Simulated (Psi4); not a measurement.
# NO (nitric oxide) at UTPSSh/def2-TZVPPD

What is the energy change on altering one bond length of NO (nitric oxide) at UTPSSh/def2-TZVPPD? 

The results are computed with Psi4 1.11.

4 further runs of the same task are left out: 3 that didn't finish, 1 set aside as unsound or not needed.

**What was measured.**

From NIST CCCBDB, for the gas: dipole moment 0.15 D.

The results are compared with them further down.

## Step 1: The molecule

NO: 2 atoms, total charge 0, spin state doublet. SMILES: `[N]=O`. The coordinates come from a PBE0-D4/def2-TZVP relaxation.

Bond lengths: N1–O2 1.140 Å.

## Step 2: A single-point energy at UTPSSh/def2-TZVPPD

File no.in:

```
memory 2200 mb

molecule {
  0 2
  N
  O 1 R2

  R2 = 1.139753
  symmetry c1
  no_reorient
  no_com
}

set globals {
  basis                def2-TZVPPD
  reference            uks
  puream               true
  e_convergence        1e-09
  d_convergence        1e-08
  scf_type             pk
  dft_radial_points    99
  dft_spherical_points 590
  maxiter              100
}

energy('tpssh')
```

Command:

```bash
$ psi4 -i no.in -o no.out -n 1
```

no.out:

```text
[...]
  Running in c1 symmetry.
[...]
  Nuclear repulsion =   26.000303396893884
[...]
  Multiplicity = 2
[...]
  Nalpha       = 8
  Nbeta        = 7
[...]
    Number of basis functions: 77
[...]
   @UKS iter   1:  -129.91551019011408   -3.15354e-01   3.90812e-03 ADIIS/DIIS
[...]
   @UKS iter  11:  -129.94867503357489   -1.08287e-11   3.54283e-09 DIIS
[...]
   @S^2 Observed:                7.535494880E-01
[...]
    Orbital Energies [Eh]
    ---------------------
    Alpha Occupied:
       1A    -19.191625     2A    -14.384670     3A     -1.227781
       4A     -0.669977     5A     -0.520960     6A     -0.498628
       7A     -0.465979     8A     -0.195903
    Alpha Virtual:
       9A     -0.122235    10A      0.046447    11A      0.071915
      12A      0.072152    13A      0.072683    14A      0.141798
      15A      0.273784    16A      0.274249    17A      0.304088
      18A      0.310427    19A      0.333323    20A      0.366811
      21A      0.422313    22A      0.422426    23A      0.425692
      24A      0.461333    25A      0.461921    26A      0.470356
[...]
  @UKS Final Energy:  -129.94867503357489
   => Energetics <=
    Nuclear Repulsion Energy =             26.0003033968938837
    One-Electron Energy =                -228.4367334941002810
    Two-Electron Energy =                  86.3999218779253795
    DFT Exchange-Correlation Energy =     -13.9121668142938777
    Empirical Dispersion Energy =           0.0000000000000000
    VV10 Nonlocal Energy =                  0.0000000000000000
    Total Energy =                       -129.9486750335748866
[...]
 Multipole Moments:
 ------------------------------------------------------------------------------------
     Multipole            Electronic (a.u.)      Nuclear  (a.u.)        Total (a.u.)
 ------------------------------------------------------------------------------------
 L = 1.  Multiply by 2.5417464519 to convert [e a0] to [Debye]
 Dipole X            :          0.0000000            0.0000000            0.0000000
 Dipole Y            :          0.0000000            0.0000000            0.0000000
 Dipole Z            :          0.0631093            0.0043216            0.0674309
 Magnitude           :                                                    0.0674309
[...]
```

Run time: 38 s. Hardware: 1 thread of Intel Xeon at 2.50GHz (Skylake/Cascade Lake), shared host; peak memory 0.88 GiB.

## Step 3: The distorted shape: energy and gradient at UTPSSh/def2-TZVPPD

File no.py:

```python
import psi4

psi4.set_memory(2200000000)
psi4.set_num_threads(1)
psi4.core.set_output_file('no.out', False)

molecule = psi4.geometry("""
0 2
N
O 1 2.0516
symmetry c1
no_reorient
no_com
""")

psi4.set_options({
    'basis': 'def2-TZVPPD',
    'reference': 'uks',
    'puream': True,
    'e_convergence': 1e-09,
    'd_convergence': 1e-08,
    'scf_type': 'pk',
    'dft_radial_points': 99,
    'dft_spherical_points': 590,
    'maxiter': 100,
})

e, wfn = psi4.gradient('tpssh', return_wfn=True)
psi4.oeprop(wfn, 'QUADRUPOLE', 'WIBERG_LOWDIN_INDICES', 'DIPOLE', title='TPSSH')
print('gradient / Eh bohr^-1')
print(e.np.round(6))
print(f'energy = {wfn.energy():.10f} Eh')
```

Command:

```bash
$ python no.py
```

no.out (excerpt; [...] marks lines left out):

```text
[...]
  Running in c1 symmetry.
[...]
  Nuclear repulsion =   14.444298984948333
[...]
  Multiplicity = 2
[...]
  Nalpha       = 8
  Nbeta        = 7
[...]
    Number of basis functions: 77
[...]
   @UKS iter   1:  -129.10138953134239   -2.80781e-01   1.37239e-02 ADIIS/DIIS
[...]
   @UKS iter  22:  -129.73334611783002   -2.61480e-12   3.67973e-09 DIIS
[...]
   @S^2 Observed:                2.239539820E+00
[...]
  @UKS Final Energy:  -129.73334611783002
   => Energetics <=
    Nuclear Repulsion Energy =             14.4442989849483325
    One-Electron Energy =                -205.9771252567750253
    Two-Electron Energy =                  75.5681988914550402
    DFT Exchange-Correlation Energy =     -13.7687187374583662
    Empirical Dispersion Energy =           0.0000000000000000
    VV10 Nonlocal Energy =                  0.0000000000000000
    Total Energy =                       -129.7333461178300240
[...]
  -Total Gradient:
     Atom            X                  Y                   Z
    ------   -----------------  -----------------  -----------------
       1        0.000000000000     0.000000000000    -0.040369760276
       2        0.000000000000    -0.000000000000     0.040369735697
[...]
 Multipole Moments:
 ------------------------------------------------------------------------------------
     Multipole            Electronic (a.u.)      Nuclear  (a.u.)        Total (a.u.)
 ------------------------------------------------------------------------------------
 L = 1.  Multiply by 2.5417464519 to convert [e a0] to [Debye]
 Dipole X            :         -0.0000000            0.0000000           -0.0000000
 Dipole Y            :         -0.0000000            0.0000000           -0.0000000
 Dipole Z            :         -0.3179285            0.0077790           -0.3101495
 Magnitude           :                                                    0.3101495
 L = 2.  Multiply by 1.3450342976 to convert [e a0^2] to [Debye ang]
 Quadrupole XX       :         -8.0410098            0.0000000           -8.0410098
 Quadrupole XY       :          0.4751394            0.0000000            0.4751394
[...]
```

The script printed:

```text
gradient / Eh bohr^-1
[[ 0.       0.      -0.04037]
 [ 0.      -0.       0.04037]]
energy = -129.7333461178 Eh
```

Wall time 72 s (1 thread of Intel Xeon at 2.50GHz (Skylake/Cascade Lake), shared host); peak memory 0.85 GiB.

## Step 4: What came out

At UTPSSh/def2-TZVPPD:

| quantity | value |
| --- | --- |
| first shape: total energy | -129.94868 Eh |
| first shape: dipole moment | 0.17 D |
| first shape: HOMO energy (highest over α and β) | -5.33 eV |
| first shape: LUMO energy (lowest over α and β) | -3.33 eV |
| first shape: ⟨S²⟩ | 0.754 |
| distorted shape: total energy | -129.73335 Eh |
| distorted shape: dipole moment | 0.79 D |
| distorted shape: HOMO energy (highest over α and β) | -8.19 eV |
| distorted shape: LUMO energy (lowest over α and β) | -4.85 eV |
| distorted shape: ⟨S²⟩ | 2.240 |
| distorted shape: largest force on an atom | 2.076 eV/Å |
| energy change with the N1–O2 bond stretched from 1.140 to 2.052 Å | 5.859 eV |

**Reading.** With the N1–O2 bond stretched from 1.140 to 2.052 Å the energy rises by 5.86 eV (565 kJ/mol). The first shape isn't relaxed at this level, so the change isn't measured from a minimum. The measured dipole moment is 0.15 D (NIST CCCBDB); the computed value is 0.02 D (14 %) too high. ⟨S²⟩ (distorted shape) is 2.24 where a pure doublet has 0.75: the reference is spin-contaminated.
